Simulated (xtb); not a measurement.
xtb input (GFN2-xTB):

```bash
xtb mol.xyz --gfn 2 --ohess tight --chrg 0 --uhf 1
```
mol.xyz:
```
4

C     -0.00326676     0.00699254     0.39166957
F      0.03568596     1.24259734    -0.09816856
F      1.11205032    -0.60147341    -0.12812125
F     -1.05164515    -0.66537648    -0.10743865
```

Output:

```
-----------------------------------------------------------
     |                   =====================                   |
     |                           x T B                           |
     |                   =====================                   |
     |                         S. Grimme                         |
     |          Mulliken Center for Theoretical Chemistry        |
     |                    University of Bonn                     |
      -----------------------------------------------------------

   xtb is free software: you can redistribute it and/or modify it under
   the terms of the GNU Lesser General Public License as published by
   the Free Software Foundation, either version 3 of the License, or
   (at your option) any later version.

   xtb is distributed in the hope that it will be useful,
   but WITHOUT ANY WARRANTY; without even the implied warranty of
   MERCHANTABILITY or FITNESS FOR A PARTICULAR PURPOSE.  See the
   GNU Lesser General Public License for more details.

   Cite this work as:
   * C. Bannwarth, E. Caldeweyher, S. Ehlert, A. Hansen, P. Pracht,
     J. Seibert, S. Spicher, S. Grimme, WIREs Comput. Mol. Sci., 2020, 11,
     e01493. DOI: 10.1002/wcms.1493

   for GFN2-xTB:
   * C. Bannwarth, S. Ehlert and S. Grimme., J. Chem. Theory Comput., 2019,
     15, 1652-1671. DOI: 10.1021/acs.jctc.8b01176
   for GFN1-xTB:
   * S. Grimme, C. Bannwarth, P. Shushkov, J. Chem. Theory Comput., 2017,
     13, 1989-2009. DOI: 10.1021/acs.jctc.7b00118
   for GFN0-xTB:
   * P. Pracht, E. Caldeweyher, S. Ehlert, S. Grimme, ChemRxiv, 2019, preprint.
     DOI: 10.26434/chemrxiv.8326202.v1
   for GFN-FF:
   * S. Spicher and S. Grimme, Angew. Chem. Int. Ed., 2020, 59, 15665-15673.
     DOI: 10.1002/anie.202004239

   for ALPB and GBSA implicit solvation:
   * S. Ehlert, M. Stahn, S. Spicher, S. Grimme, J. Chem. Theory Comput.,
     2021, 17, 4250-4261. DOI: 10.1021/acs.jctc.1c00471

   for ddCOSMO and CPCM-X implicit solvation:
   * M. Stahn, S. Ehlert, S. Grimme, J. Phys. Chem. A,
     2023, XX, XXXX-XXXX. DOI: 10.1021/acs.jpca.3c04382

   for DFT-D4:
   * E. Caldeweyher, C. Bannwarth and S. Grimme, J. Chem. Phys., 2017,
     147, 034112. DOI: 10.1063/1.4993215
   * E. Caldeweyher, S. Ehlert, A. Hansen, H. Neugebauer, S. Spicher,
     C. Bannwarth and S. Grimme, J. Chem. Phys., 2019, 150, 154122.
     DOI: 10.1063/1.5090222
   * E. Caldeweyher, J.-M. Mewes, S. Ehlert and S. Grimme, Phys. Chem. Chem. Phys.
     2020, 22, 8499-8512. DOI: 10.1039/D0CP00502A

   for sTDA-xTB:
   * S. Grimme and C. Bannwarth, J. Chem. Phys., 2016, 145, 054103.
     DOI: 10.1063/1.4959605

   in the mass-spec context:
   * V. Asgeirsson, C. Bauer and S. Grimme, Chem. Sci., 2017, 8, 4879.
[...]
 q only:        0.001      -0.002       0.285
   full:        0.001      -0.002       0.256       0.651
molecular quadrupole (traceless):
                xx          xy          yy          xz          yz          zz
 q only:       -0.628      -0.000      -0.628       0.029      -0.019       1.256
  q+dip:       -1.309      -0.000      -1.309       0.038      -0.035       2.618
   full:       -1.242      -0.000      -1.242       0.037      -0.033       2.484

           -------------------------------------------------
          |                Geometry Summary                 |
           -------------------------------------------------

      molecular mass/u    :       69.0059454
   center of mass at/Å    :        0.0230580      -0.0040837      -0.0142202
  moments of inertia/u·Å² :        0.4700616E+02   0.4701090E+02   0.9118237E+02
rotational constants/cm⁻¹ :        0.3586260E+00   0.3585899E+00   0.1848782E+00

 * 3 selected distances

     #   Z          #   Z                                           value/Å
     1   6 C        2   9 F                                       1.3200804 (min)
     1   6 C        3   9 F                                       1.3201451 (max)
     1   6 C        4   9 F                                       1.3201147

 * 1 distinct bonds (by element types)

   Z      Z             #   av. dist./Å        max./Å        min./Å
   6 C    9 F           3     1.3201134     1.3201451     1.3200804

           -------------------------------------------------
          |               Frequency Printout                |
           -------------------------------------------------
 projected vibrational frequencies (cm⁻¹)
eigval :       -0.00    -0.00    -0.00    -0.00     0.00     0.00
eigval :      435.83   435.89   532.08  1014.09  1206.24  1206.42
 reduced masses (amu)
   1: 18.49   2: 17.82   3: 18.27   4: 18.98   5: 18.04   6: 18.38   7: 18.35   8: 18.35
   9: 15.76  10: 16.47  11: 14.05  12: 14.05
 IR intensities (km·mol⁻¹)
   1:  0.26   2:  0.05   3:  0.15   4:  0.12   5:  0.13   6:  0.05   7: 12.72   8: 12.70
   9: 28.12  10:  8.54  11:342.19  12:342.19
 Raman intensities (Ä⁴*amu⁻¹)
   1:  0.00   2:  0.00   3:  0.00   4:  0.00   5:  0.00   6:  0.00   7:  0.00   8:  0.00
   9:  0.00  10:  0.00  11:  0.00  12:  0.00
 output can be read by thermo (or use thermo option).
 writing <g98.out> molden fake output.
 recommended (thermochemical) frequency scaling factor: 1.0
           -------------------------------------------------
          |             Thermodynamic Functions             |
           -------------------------------------------------

c3v symmetry found (for desy threshold:  0.10E+00) used in thermo

          ...................................................
          :                      SETUP                      :
          :.................................................:
          :  # frequencies                           6      :
          :  # imaginary freq.                       0      :
          :  linear?                             false      :
          :  only rotor calc.                    false      :
          :  symmetry                              c3v      :
          :  rotational number                       3      :
          :  scaling factor                  1.0000000      :
          :  rotor cutoff                   50.0000000 cm⁻¹ :
          :  imag. cutoff                  -20.0000000 cm⁻¹ :
          :.................................................:

    mode    ω/cm⁻¹     T·S(HO)/kcal·mol⁻¹    T·S(FR)/kcal·mol⁻¹   T·S(vib)
   ------------------------------------------------------------------------
   ------------------------------------------------------------------------

   temp. (K)  partition function   enthalpy   heat capacity  entropy
Note: The following floating-point exceptions are signalling: IEEE_UNDERFLOW_FLAG IEEE_DENORMAL
normal termination of xtb
                                   cal/mol     cal/K/mol   cal/K/mol   J/K/mol
 298.15  VIB   1.42                  515.298      4.727      2.431
         ROT  0.114E+05              888.752      2.981     21.550
         INT  0.163E+05             1404.050      7.708     23.981
         TR   0.555E+27             1481.254      4.968     38.595
         TOT                        2885.3042    12.6757    62.5758   261.8172

       T/K    H(0)-H(T)+PV         H(T)/Eh          T*S/Eh         G(T)/Eh
   ------------------------------------------------------------------------
    298.15    0.459802E-02    0.156028E-01    0.297318E-01   -0.141290E-01
   ------------------------------------------------------------------------

         :::::::::::::::::::::::::::::::::::::::::::::::::::::
         ::                  THERMODYNAMIC                  ::
         :::::::::::::::::::::::::::::::::::::::::::::::::::::
         :: total free energy         -16.264078765541 Eh   ::
         ::.................................................::
         :: total energy              -16.249949790823 Eh   ::
         :: zero point energy           0.011004793057 Eh   ::
         :: G(RRHO) w/o ZPVE           -0.025133767774 Eh   ::
         :: G(RRHO) contrib.           -0.014128974718 Eh   ::
         :::::::::::::::::::::::::::::::::::::::::::::::::::::

optimized geometry written to: xtbopt.xyz

           -------------------------------------------------
          | TOTAL ENERGY              -16.249949790823 Eh   |
          | TOTAL ENTHALPY            -16.234346972869 Eh   |
          | TOTAL FREE ENERGY         -16.264078765541 Eh   |
          | GRADIENT NORM               0.000117650175 Eh/α |
          | HOMO-LUMO GAP              12.932076228469 eV   |
           -------------------------------------------------

------------------------------------------------------------------------
------------------------------------------------------------------------
 total:
 SCF:
 ANC optimizer:
 analytical hessian:
```
